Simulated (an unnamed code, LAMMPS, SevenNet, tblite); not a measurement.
## Ladder of methods for the elastic constant C11 of wurtzite GaN

Reference value: 390 GPa (measured, temperature not stated, not corrected to a static lattice, sources range from 359 to 390; as tabulated in Oses et al. (2018), arXiv:1811.08464).

```csv
level (code),value (GPa),cell (Å³/atom),difference (%)
Tersoff GaN.tersoff (LAMMPS),345,11.38,-11.5
GFN1-xTB (tblite),174,12.90,-55
SevenNet-0 (SevenNet),311,11.75,-20
LDA (unnamed code),368,11.05,-5.6
PBE (unnamed code),324,11.76,-16.9
PBEsol (unnamed code),344,11.37,-11.8
r²SCAN (unnamed code),363,11.37,-6.9
```

Leaving aside Tersoff GaN.tersoff, which can be fitted to such values or carry a doubt: The reference's temperature isn't stated, so close values are not ranked against it. Off by more than 25 % (a bound picked here): GFN1-xTB (-55 %).

The measured value isn't corrected to a static lattice, so vibrations enter the comparison. A static lattice is as a rule stiffer than a warm one, by over a tenth in soft solids.  GFN1-xTB: the method was fitted mainly to molecules. GFN1-xTB: the run uses a supercell at the zone centre in place of a k mesh. Each level is taken at its own relaxed cell. Cutoffs differ between the levels. The unnamed code's density-functional and Hartree–Fock values are scalar-relativistic unless marked +SOC, with PAW data made under PBE.

Empirical potentials (Tersoff GaN.tersoff) are fitted to chosen data, which need not cover the solid at hand: agreement can be built in, and what lay outside the fit can be far off. Machine-learned potentials (SevenNet-0) are trained on DFT data, which may include these solids.

Differences are worked out from the printed values.

The unnamed code is an electronic-structure program.
